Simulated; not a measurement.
# H₂S with CS₂: structure and interaction energy, part 3 of 4

Gaussian basis. The steps go on from the part before.

### Step 14. HSE06-D4/def2-TZVPPD

The inputs:

ab/in.yaml

```yaml
crystal:
  periodic: [false, false, false]
  atoms:
    - {symbol: S, position_ang: [-0.122124, -0.129850, -2.309727]}
    - {symbol: H, position_ang: [-0.102308, -1.042407, -1.326049]}
    - {symbol: H, position_ang: [-0.049455, 0.886572, -1.436555]}
    - {symbol: S, position_ang: [-0.052616, -1.443500, 1.783326]}
    - {symbol: C, position_ang: [0.091334, 0.095418, 1.693260]}
    - {symbol: S, position_ang: [0.235269, 1.633867, 1.595745]}
basis:
  gaussian: {orbitals: "def2-TZVPPD.json"}
hamiltonian: {xc: hse06, dispersion: d4}
```

a/in.yaml

```yaml
crystal:
  periodic: [false, false, false]
  atoms:
    - {symbol: S, position_ang: [-0.122124, -0.129850, -2.309727]}
    - {symbol: H, position_ang: [-0.102308, -1.042407, -1.326049]}
    - {symbol: H, position_ang: [-0.049455, 0.886572, -1.436555]}
basis:
  gaussian:
    orbitals: "def2-TZVPPD.json"
    ghost_atoms:
      - {symbol: S, position_ang: [-0.052616, -1.443500, 1.783326]}
      - {symbol: C, position_ang: [0.091334, 0.095418, 1.693260]}
      - {symbol: S, position_ang: [0.235269, 1.633867, 1.595745]}
hamiltonian: {xc: hse06, dispersion: d4}
```

b/in.yaml

```yaml
crystal:
  periodic: [false, false, false]
  atoms:
    - {symbol: S, position_ang: [-0.052616, -1.443500, 1.783326]}
    - {symbol: C, position_ang: [0.091334, 0.095418, 1.693260]}
    - {symbol: S, position_ang: [0.235269, 1.633867, 1.595745]}
basis:
  gaussian:
    orbitals: "def2-TZVPPD.json"
    ghost_atoms:
      - {symbol: S, position_ang: [-0.122124, -0.129850, -2.309727]}
      - {symbol: H, position_ang: [-0.102308, -1.042407, -1.326049]}
      - {symbol: H, position_ang: [-0.049455, 0.886572, -1.436555]}
hamiltonian: {xc: hse06, dispersion: d4}
```

One command serves all of them, each in its own folder.

The run is started by

```console
$ dft run in.yaml --threads 4 --pin off --events-out ev --progress --plain --max-ram 9574MiB
```

ab printed, shortened:

```text
Functional definition: HSE06
  name "HSE06"
  cite "Heyd, Scuseria & Ernzerhof, J. Chem. Phys. 118, 8207 (2003) doi:10.1063/1.1564060"
  cite "Krukau, Vydrov, Izmaylov & Scuseria, J. Chem. Phys. 125, 224106 (2006) doi:10.1063/1.2404663"
  cite "Heyd & Scuseria, J. Chem. Phys. 120, 7274 (2004) doi:10.1063/1.1668634"
  cite "Ernzerhof & Perdew, J. Chem. Phys. 109, 3313 (1998) doi:10.1063/1.476928"
[...]
1360 factors; their error is unknown
96 factors; integrals over basis functions are off by at most 3.6e-5 eV
[...]
mean field -33563.80809669 eV, -1233.4471971871 hartree, gradient 7.4e-5 eV, S^2 0.000000; 0 other end points of the search recorded, 0 dependent functions left out
reference -33563.80816778 eV, -1233.4471997997 hartree; 28, 28 occupied and 196, 196 virtual orbitals, 1360 factors
Total energy: -33563.93156821 eV, -1233.4517346816 hartree
```

a printed, shortened:

```text
[... 6 set-up lines as earlier in the session ...]
[...]
1260 factors; their error is unknown
96 factors; integrals over basis functions are off by at most 3.8e-5 eV
[...]
mean field -10864.30324351 eV, -399.2557801097 hartree, gradient 2.1e-5 eV, S^2 0.000000; 0 other end points of the search recorded, 0 dependent functions left out
reference -10864.30328979 eV, -399.2557818106 hartree; 9, 9 occupied and 215, 215 virtual orbitals, 1260 factors
Total energy: -10864.31441370 eV, -399.2561906066 hartree
```

Log of b, shortened:

```text
[... 6 set-up lines as earlier in the session ...]
[...]
1305 factors; their error is unknown
95 factors; integrals over basis functions are off by at most 2.5e-5 eV
[...]
mean field -22699.48731650 eV, -834.1907726162 hartree, gradient 8.0e-5 eV, S^2 0.000000; 0 other end points of the search recorded, 0 dependent functions left out
reference -22699.48737684 eV, -834.1907748336 hartree; 19, 19 occupied and 205, 205 virtual orbitals, 1305 factors
Total energy: -22699.54806787 eV, -834.1930051879 hartree
```

Times: 1.8 s (ab), 1.2 s (a), 1.7 s (b) on 4 threads of Intel Xeon Platinum 8488C, shared host; peak memory 0.5 GiB.

Interaction energy, ab − a − b: -1.59 kcal/mol.

### Step 15. CCSD(T)/def2-TZVPPD

The same edit goes into each in.yaml of step 14 (ab, a, b):

```diff
-hamiltonian: {xc: hse06, dispersion: d4}
+correlation: {method: ccsd_t}
```

Each run has its own folder and the same command.

The run is started by

```console
$ dft run in.yaml --threads 4 --pin off --events-out ev --progress --plain --max-ram 9574MiB
```

ab printed, shortened:

```text
Functional definition: HF
  name "HF"
  cite "Fock, Z. Phys. 61, 126 (1930) doi:10.1007/BF01340294"
[... 1 set-up line as earlier in the session ...]
[...]
1290 factors; integrals over basis functions are off by at most 9.9e-4 eV
[...]
mean field -33515.34582522 eV, -1231.6662415595 hartree, gradient 7.4e-6 eV, S^2 0.000000; 0 other end points of the search recorded, 0 dependent functions left out
16 core orbitals not correlated: weight in the atoms' cores, before any rotation towards them, 1.000 or more for the frozen orbitals, at most 0.000 for the correlated occupied ones
reference -33515.34582522 eV, -1231.6662415595 hartree; 12, 12 occupied and 196, 196 virtual orbitals, 1290 factors
second order -18.87197449 eV of doubles, -0.00000000 eV of singles
cycle   1  -19.04816546 eV  change   -1.8e-1 eV  update   1.4e-1
[...]
cycle   9  -19.82174220 eV  change   -1.8e-5 eV  update   1.8e-5
perturbative correction -1.20919719 eV, -0.0444371771 hartree
Total energy: -33536.37676461 eV, -1232.4391143268 hartree
```

Output in a, shortened:

```text
[... 4 set-up lines as earlier in the session ...]
[...]
1292 factors; integrals over basis functions are off by at most 9.8e-4 eV
[...]
mean field -10849.41043376 eV, -398.7084794463 hartree, gradient 5.7e-6 eV, S^2 0.000000; 0 other end points of the search recorded, 0 dependent functions left out
5 core orbitals not correlated: weight in the atoms' cores, before any rotation towards them, 1.000 or more for the frozen orbitals, at most 0.000 for the correlated occupied ones
reference -10849.41043376 eV, -398.7084794463 hartree; 4, 4 occupied and 215, 215 virtual orbitals, 1292 factors
second order -5.24186566 eV of doubles, -0.00000000 eV of singles
cycle   1  -5.71913801 eV  change   -4.8e-1 eV  update   4.9e-2
[...]
cycle   9  -5.89858274 eV  change    2.8e-6 eV  update   4.3e-6
perturbative correction -0.22754969 eV, -0.0083622969 hartree
Total energy: -10855.53656619 eV, -398.9336106605 hartree
```

b printed, shortened:

```text
[... 4 set-up lines as earlier in the session ...]
[...]
1295 factors; integrals over basis functions are off by at most 9.9e-4 eV
[...]
mean field -22665.97632282 eV, -832.9592663133 hartree, gradient 1.4e-6 eV, S^2 0.000000; 0 other end points of the search recorded, 0 dependent functions left out
11 core orbitals not correlated: weight in the atoms' cores, before any rotation towards them, 1.000 or more for the frozen orbitals, at most 0.000 for the correlated occupied ones
reference -22665.97632282 eV, -832.9592663133 hartree; 8, 8 occupied and 205, 205 virtual orbitals, 1295 factors
second order -13.51671382 eV of doubles, -0.00000000 eV of singles
cycle   1  -13.25737369 eV  change    2.6e-1 eV  update   1.3e-1
[...]
cycle   9  -13.84767249 eV  change   -5.7e-6 eV  update   9.4e-6
perturbative correction -0.96488794 eV, -0.0354589776 hartree
Total energy: -22680.78888325 eV, -833.5036178687 hartree
```

They took 27 s (ab), 11 s (a), 17 s (b) on 4 threads of Intel Xeon Platinum 8488C, shared host; peak memory 3.4 GiB.

E(ab) − E(a) − E(b) = -1.18 kcal/mol.

### Step 16. MP2/def2-QZVPPD

Edit ab/in.yaml of step 15 so:

```diff
@@ -10,3 +10,3 @@
 basis:
-  gaussian: {orbitals: "def2-TZVPPD.json"}
-correlation: {method: ccsd_t}
+  gaussian: {orbitals: "def2-QZVPPD.json"}
+correlation: {method: mp2}
```

Edit a/in.yaml of step 15 so:

```diff
@@ -8,3 +8,3 @@
   gaussian:
-    orbitals: "def2-TZVPPD.json"
+    orbitals: "def2-QZVPPD.json"
     ghost_atoms:
@@ -13,2 +13,2 @@
       - {symbol: S, position_ang: [0.235269, 1.633867, 1.595745]}
-correlation: {method: ccsd_t}
+correlation: {method: mp2}
```

Edit b/in.yaml of step 15 so:

```diff
@@ -8,3 +8,3 @@
   gaussian:
-    orbitals: "def2-TZVPPD.json"
+    orbitals: "def2-QZVPPD.json"
     ghost_atoms:
@@ -13,2 +13,2 @@
       - {symbol: H, position_ang: [-0.049455, 0.886572, -1.436555]}
-correlation: {method: ccsd_t}
+correlation: {method: mp2}
```

The same command starts each run, in its folder.

The run is started by

```console
$ dft run in.yaml --threads 4 --pin off --events-out ev --progress --plain --max-ram 9574MiB
```

ab printed, shortened:

```text
[... 4 set-up lines as earlier in the session ...]
[...]
2183 factors; integrals over basis functions are off by at most 1.0e-3 eV
[...]
mean field -33516.26230671 eV, -1231.6999216332 hartree, gradient 1.9e-6 eV, S^2 0.000000; 0 other end points of the search recorded, 0 dependent functions left out
16 core orbitals not correlated: weight in the atoms' cores, before any rotation towards them, 1.000 or more for the frozen orbitals, at most 0.000 for the correlated occupied ones
reference -33516.26230671 eV, -1231.6999216332 hartree; 12, 12 occupied and 338, 338 virtual orbitals, 2183 factors
second order -20.27858771 eV of doubles, -0.00000000 eV of singles
Total energy: -33536.54089443 eV, -1232.4451459863 hartree
```

Log of a, shortened:

```text
[... 4 set-up lines as earlier in the session ...]
[...]
2181 factors; integrals over basis functions are off by at most 1.0e-3 eV
[...]
mean field -10849.71116174 eV, -398.7195309956 hartree, gradient 8.4e-7 eV, S^2 0.000000; 0 other end points of the search recorded, 0 dependent functions left out
5 core orbitals not correlated: weight in the atoms' cores, before any rotation towards them, 1.000 or more for the frozen orbitals, at most 0.000 for the correlated occupied ones
reference -10849.71116174 eV, -398.7195309956 hartree; 4, 4 occupied and 357, 357 virtual orbitals, 2181 factors
second order -5.65143707 eV of doubles, -0.00000000 eV of singles
Total energy: -10855.36259881 eV, -398.9272174773 hartree
```

Log of b, shortened:

```text
[... 4 set-up lines as earlier in the session ...]
[...]
2182 factors; integrals over basis functions are off by at most 1.0e-3 eV
[...]
mean field -22666.59086744 eV, -832.9818504111 hartree, gradient 1.8e-6 eV, S^2 0.000000; 0 other end points of the search recorded, 0 dependent functions left out
11 core orbitals not correlated: weight in the atoms' cores, before any rotation towards them, 1.000 or more for the frozen orbitals, at most 0.000 for the correlated occupied ones
reference -22666.59086744 eV, -832.9818504111 hartree; 8, 8 occupied and 347, 347 virtual orbitals, 2182 factors
second order -14.50505945 eV of doubles, -0.00000000 eV of singles
Total energy: -22681.09592688 eV, -833.5149015140 hartree
```

Times: 8.5 s (ab), 5.5 s (a), 7.5 s (b) on 4 threads of Intel Xeon Platinum 8488C, shared host; peak memory 1.5 GiB.

E(ab) − E(a) − E(b) = -1.90 kcal/mol.

### Step 17. Hartree-Fock/STO-3G

Edit ab/in.yaml of step 16 so:

```diff
@@ -10,3 +10,3 @@
 basis:
-  gaussian: {orbitals: "def2-QZVPPD.json"}
-correlation: {method: mp2}
+  gaussian: {orbitals: STO-3G}
+hamiltonian: {xc: hf}
```

Edit a/in.yaml of step 16 so:

```diff
@@ -8,3 +8,3 @@
   gaussian:
-    orbitals: "def2-QZVPPD.json"
+    orbitals: STO-3G
     ghost_atoms:
@@ -13,2 +13,2 @@
       - {symbol: S, position_ang: [0.235269, 1.633867, 1.595745]}
-correlation: {method: mp2}
+hamiltonian: {xc: hf}
```

Edit b/in.yaml of step 16 so:

```diff
@@ -8,3 +8,3 @@
   gaussian:
-    orbitals: "def2-QZVPPD.json"
+    orbitals: STO-3G
     ghost_atoms:
@@ -13,2 +13,2 @@
       - {symbol: H, position_ang: [-0.049455, 0.886572, -1.436555]}
-correlation: {method: mp2}
+hamiltonian: {xc: hf}
```

One command serves all of them, each in its own folder.

The run is started by

```console
$ dft run in.yaml --threads 4 --pin off --events-out ev --progress --plain --max-ram 9574MiB
```

ab printed, shortened:

```text
[... 4 set-up lines as earlier in the session ...]
[...]
378 factors; integrals over basis functions are off by at most 2.1e-5 eV
[...]
mean field -33144.39830785 eV, -1218.0341717335 hartree, gradient 2.5e-5 eV, S^2 0.000000; 0 other end points of the search recorded, 0 dependent functions left out
reference -33144.39830785 eV, -1218.0341717335 hartree; 28, 28 occupied and 6, 6 virtual orbitals, 378 factors
Total energy: -33144.39830785 eV, -1218.0341717335 hartree
```

Output in a, shortened:

```text
[... 4 set-up lines as earlier in the session ...]
[...]
303 factors; integrals over basis functions are off by at most 1.3e-3 eV
[...]
mean field -10729.76295611 eV, -394.3115157426 hartree, gradient 2.6e-5 eV, S^2 0.000000; 0 other end points of the search recorded, 0 dependent functions left out
reference -10729.76295611 eV, -394.3115157426 hartree; 9, 9 occupied and 25, 25 virtual orbitals, 303 factors
Total energy: -10729.76295611 eV, -394.3115157426 hartree
```

b printed, shortened:

```text
[... 4 set-up lines as earlier in the session ...]
[...]
348 factors; integrals over basis functions are off by at most 2.3e-3 eV
[...]
mean field -22414.67674226 eV, -823.7241770646 hartree, gradient 7.9e-5 eV, S^2 0.000000; 0 other end points of the search recorded, 0 dependent functions left out
reference -22414.67674226 eV, -823.7241770646 hartree; 19, 19 occupied and 15, 15 virtual orbitals, 348 factors
Total energy: -22414.67674226 eV, -823.7241770646 hartree
```

Times: 0.1 s (ab), 0.1 s (a), 0.1 s (b) on 4 threads of Intel Xeon Platinum 8488C, shared host.

Interaction energy, ab − a − b: +0.95 kcal/mol.

### Step 18. PBE-D4/STO-3G

Each input of step 17 (ab, a, b) changes in the same lines:

```diff
-hamiltonian: {xc: hf}
+hamiltonian: {xc: pbe, dispersion: d4}
```

One command serves all of them, each in its own folder.

The run is started by

```console
$ dft run in.yaml --threads 4 --pin off --events-out ev --progress --plain --max-ram 9574MiB
```

Log of ab, shortened:

```text
[... 4 set-up lines as earlier in the session ...]
[...]
378 factors; integrals over basis functions are off by at most 2.1e-5 eV
[...]
mean field -33185.88456318 eV, -1219.5587634963 hartree, gradient 3.2e-6 eV, S^2 0.000000; 0 other end points of the search recorded, 0 dependent functions left out
reference -33185.88457893 eV, -1219.5587640753 hartree; 28, 28 occupied and 6, 6 virtual orbitals, 378 factors
Total energy: -33186.03259633 eV, -1219.5642036142 hartree
```

a printed, shortened:

```text
[... 4 set-up lines as earlier in the session ...]
[...]
303 factors; integrals over basis functions are off by at most 1.3e-3 eV
[...]
mean field -10741.87010102 eV, -394.7564451115 hartree, gradient 3.7e-5 eV, S^2 0.000000; 0 other end points of the search recorded, 0 dependent functions left out
reference -10741.87011440 eV, -394.7564456032 hartree; 9, 9 occupied and 25, 25 virtual orbitals, 303 factors
Total energy: -10741.88515412 eV, -394.7569983025 hartree
```

Output in b, shortened:

```text
[... 4 set-up lines as earlier in the session ...]
[...]
348 factors; integrals over basis functions are off by at most 2.3e-3 eV
[...]
mean field -22444.01866969 eV, -824.8024730090 hartree, gradient 1.3e-5 eV, S^2 0.000000; 0 other end points of the search recorded, 0 dependent functions left out
reference -22444.01868301 eV, -824.8024734985 hartree; 19, 19 occupied and 15, 15 virtual orbitals, 348 factors
Total energy: -22444.09576398 eV, -824.8053061716 hartree
```

They took 0.2 s (ab), 0.2 s (a), 0.2 s (b) on 4 threads of Intel Xeon Platinum 8488C, shared host.

Interaction energy, ab − a − b: -1.19 kcal/mol.

### Step 19. B3LYP-D4/6-31G

Edit ab/in.yaml of step 18 so:

```diff
@@ -10,3 +10,3 @@
 basis:
-  gaussian: {orbitals: STO-3G}
-hamiltonian: {xc: pbe, dispersion: d4}
+  gaussian: {orbitals: 6-31G}
+hamiltonian: {xc: {name: B3LYP}, dispersion: d4}
```

Edit a/in.yaml of step 18 so:

```diff
@@ -8,3 +8,3 @@
   gaussian:
-    orbitals: STO-3G
+    orbitals: 6-31G
     ghost_atoms:
@@ -13,2 +13,2 @@
       - {symbol: S, position_ang: [0.235269, 1.633867, 1.595745]}
-hamiltonian: {xc: pbe, dispersion: d4}
+hamiltonian: {xc: {name: B3LYP}, dispersion: d4}
```

Edit b/in.yaml of step 18 so:

```diff
@@ -8,3 +8,3 @@
   gaussian:
-    orbitals: STO-3G
+    orbitals: 6-31G
     ghost_atoms:
@@ -13,2 +13,2 @@
       - {symbol: H, position_ang: [-0.049455, 0.886572, -1.436555]}
-hamiltonian: {xc: pbe, dispersion: d4}
+hamiltonian: {xc: {name: B3LYP}, dispersion: d4}
```

One command serves all of them, each in its own folder.

The run is started by

```console
$ dft run in.yaml --threads 4 --pin off --events-out ev --progress --plain --max-ram 9574MiB
```

Log of ab, shortened:

```text
[... 6 set-up lines as earlier in the session ...]
[...]
611 factors; integrals over basis functions are off by at most 2.8e-4 eV
[...]
mean field -33572.46562865 eV, -1233.7653556183 hartree, gradient 3.6e-5 eV, S^2 0.000000; 0 other end points of the search recorded, 0 dependent functions left out
reference -33572.46589175 eV, -1233.7653652869 hartree; 28, 28 occupied and 24, 24 virtual orbitals, 611 factors
Total energy: -33572.70421194 eV, -1233.7741233925 hartree
```

Output in a, shortened:

```text
[... 6 set-up lines as earlier in the session ...]
[...]
493 factors; integrals over basis functions are off by at most 9.7e-4 eV
[...]
mean field -10866.97362724 eV, -399.3539149017 hartree, gradient 5.0e-5 eV, S^2 0.000000; 0 other end points of the search recorded, 0 dependent functions left out
reference -10866.97381613 eV, -399.3539218434 hartree; 9, 9 occupied and 43, 43 virtual orbitals, 493 factors
Total energy: -10866.99825611 eV, -399.3548199960 hartree
```

Log of b, shortened:

```text
[... 6 set-up lines as earlier in the session ...]
[...]
574 factors; integrals over basis functions are off by at most 8.4e-4 eV
[...]
mean field -22705.52377830 eV, -834.4126084956 hartree, gradient 8.4e-6 eV, S^2 0.000000; 0 other end points of the search recorded, 0 dependent functions left out
reference -22705.52399496 eV, -834.4126164578 hartree; 19, 19 occupied and 33, 33 virtual orbitals, 574 factors
Total energy: -22705.65252110 eV, -834.4173397065 hartree
```

They took 0.4 s (ab), 0.25 s (a), 0.35 s (b) on 4 threads of Intel Xeon Platinum 8488C, shared host.

Interaction energy, ab − a − b: -1.23 kcal/mol.

### Step 20. SPW92/def2-SVP

Edit ab/in.yaml of step 19 so:

```diff
@@ -10,3 +10,3 @@
 basis:
-  gaussian: {orbitals: 6-31G}
-hamiltonian: {xc: {name: B3LYP}, dispersion: d4}
+  gaussian: {orbitals: def2-SVP}
+hamiltonian: {xc: lda}
```

Edit a/in.yaml of step 19 so:

```diff
@@ -8,3 +8,3 @@
   gaussian:
-    orbitals: 6-31G
+    orbitals: def2-SVP
     ghost_atoms:
@@ -13,2 +13,2 @@
       - {symbol: S, position_ang: [0.235269, 1.633867, 1.595745]}
-hamiltonian: {xc: {name: B3LYP}, dispersion: d4}
+hamiltonian: {xc: lda}
```

Edit b/in.yaml of step 19 so:

```diff
@@ -8,3 +8,3 @@
   gaussian:
-    orbitals: 6-31G
+    orbitals: def2-SVP
     ghost_atoms:
@@ -13,2 +13,2 @@
       - {symbol: H, position_ang: [-0.049455, 0.886572, -1.436555]}
-hamiltonian: {xc: {name: B3LYP}, dispersion: d4}
+hamiltonian: {xc: lda}
```

One command serves all of them, each in its own folder.

The run is started by

```console
$ dft run in.yaml --threads 4 --pin off --events-out ev --progress --plain --max-ram 9574MiB
```

ab printed, shortened:

```text
Functional definition: SPW92
  name "SPW92"
  cite "Dirac, Proc. Camb. Phil. Soc. 26, 376 (1930) doi:10.1017/S0305004100016108"
  cite "Slater, Phys. Rev. 81, 385 (1951) doi:10.1103/PhysRev.81.385"
  cite "Perdew & Wang, Phys. Rev. B 45, 13244 (1992) doi:10.1103/PhysRevB.45.13244"
[...]
889 factors; their error is unknown
[...]
mean field -33442.68259512 eV, -1228.9959171062 hartree, gradient 7.0e-5 eV, S^2 0.000000; 0 other end points of the search recorded, 0 dependent functions left out
reference -33442.68261586 eV, -1228.9959178683 hartree; 28, 28 occupied and 50, 50 virtual orbitals, 889 factors
Total energy: -33442.68261586 eV, -1228.9959178683 hartree
```

Log of a, shortened:

```text
[... 5 set-up lines as earlier in the session ...]
[...]
695 factors; their error is unknown
[...]
mean field -10826.30940013 eV, -397.8595321186 hartree, gradient 4.9e-5 eV, S^2 0.000000; 0 other end points of the search recorded, 0 dependent functions left out
reference -10826.30942130 eV, -397.8595328968 hartree; 9, 9 occupied and 69, 69 virtual orbitals, 695 factors
Total energy: -10826.30942130 eV, -397.8595328968 hartree
```

Output in b, shortened:

```text
[... 5 set-up lines as earlier in the session ...]
[...]
786 factors; their error is unknown
[...]
mean field -22616.28975259 eV, -831.1333185359 hartree, gradient 2.6e-5 eV, S^2 0.000000; 0 other end points of the search recorded, 0 dependent functions left out
reference -22616.28977318 eV, -831.1333192927 hartree; 19, 19 occupied and 59, 59 virtual orbitals, 786 factors
Total energy: -22616.28977318 eV, -831.1333192927 hartree
```

They took 0.25 s (ab), 0.2 s (a), 0.2 s (b) on 4 threads of Intel Xeon Platinum 8488C, shared host.

Interaction energy, ab − a − b: -1.92 kcal/mol.

### Step 21. PBE-D4/def2-SVP

The same edit goes into each in.yaml of step 20 (ab, a, b):

```diff
-hamiltonian: {xc: lda}
+hamiltonian: {xc: pbe, dispersion: d4}
```

The same command starts each run, in its folder.

The run is started by

```console
$ dft run in.yaml --threads 4 --pin off --events-out ev --progress --plain --max-ram 9574MiB
```

Log of ab, shortened:

```text
[... 4 set-up lines as earlier in the session ...]
[...]
889 factors; their error is unknown
[...]
mean field -33549.44243453 eV, -1232.9192688400 hartree, gradient 8.0e-5 eV, S^2 0.000000; 0 other end points of the search recorded, 0 dependent functions left out
reference -33549.44245675 eV, -1232.9192696566 hartree; 28, 28 occupied and 50, 50 virtual orbitals, 889 factors
Total energy: -33549.59047414 eV, -1232.9247091954 hartree
```

Output in a, shortened:

```text
[... 4 set-up lines as earlier in the session ...]
[...]
695 factors; their error is unknown
[...]
mean field -10859.61799845 eV, -399.0836005298 hartree, gradient 3.2e-5 eV, S^2 0.000000; 0 other end points of the search recorded, 0 dependent functions left out
reference -10859.61802111 eV, -399.0836013622 hartree; 9, 9 occupied and 69, 69 virtual orbitals, 695 factors
Total energy: -10859.63306082 eV, -399.0841540615 hartree
```

Output in b, shortened:

```text
[... 4 set-up lines as earlier in the session ...]
[...]
786 factors; their error is unknown
[...]
mean field -22689.80864514 eV, -833.8350880043 hartree, gradient 3.0e-5 eV, S^2 0.000000; 0 other end points of the search recorded, 0 dependent functions left out
reference -22689.80866686 eV, -833.8350888023 hartree; 19, 19 occupied and 59, 59 virtual orbitals, 786 factors
Total energy: -22689.88574782 eV, -833.8379214755 hartree
```

Times: 0.35 s (ab), 0.25 s (a), 0.3 s (b) on 4 threads of Intel Xeon Platinum 8488C, shared host.

E(ab) − E(a) − E(b) = -1.65 kcal/mol.

(Part 3 of 4 ends here.)
